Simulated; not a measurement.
### Question
Nb (bcc (W type), Im-3m) is relaxed with PBEsol (plane waves, PAW). What lattice parameters of the conventional cell result?

### Answer
a = 3.270 Å.

Measured, for comparison: a (Å) 3.294 [static lattice; 0 K; as given in Daniel Mejia-Rodriguez, S. B. Trickey, Physical review. B. (2018), arXiv:1807.09216] against 3.270. The calculation is for a static lattice.

The PBEsol relaxation kept the symmetry of its start. No spin polarisation was allowed.

Potentials: the earlier of the program's two PAW sets. The files were generated under PBE; for other functionals the program regenerates the frozen cores, and for LDA and PBEsol the local potential too.
